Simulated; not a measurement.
In the unnamed program at the r²SCAN level (PAW), GeS in the orthorhombic phase (Pnma; Ge on 4c, S on 4c) relaxes to a = 10.835 Å, b = 3.590 Å, c = 4.548 Å. Ge has 3 nearest neighbours from 2.42 Å (trigonal pyramidal); S has 3 nearest neighbours from 2.42 Å (trigonal pyramidal). Against the elements it lies at -0.26 eV/atom, with no fitted shifts.

The Kohn–Sham gap is 1.36 eV (direct). The valence maximum lies at Γ and the conduction minimum at Γ.

Measured, for comparison: gap (eV) 1.65 [room temperature; as given in M. J. van Setten, M. Giantomassi, X. Gonze et al., Physical review. B. (2017), arXiv:1709.07349] against 1.36 (no spin–orbit coupling). The calculation is for a static lattice.

The cell was relaxed with r²SCAN under the symmetry of its start. A crystal of weakly bound layers computed without a dispersion correction: the cell and the soft elastic constants depend strongly on that. The references are the lowest solids computed at this level, not always the standard phases. Scalar-relativistic: spin–orbit coupling is off unless named, which matters more the heavier the elements.

Potentials: the later of the program's two PAW sets.
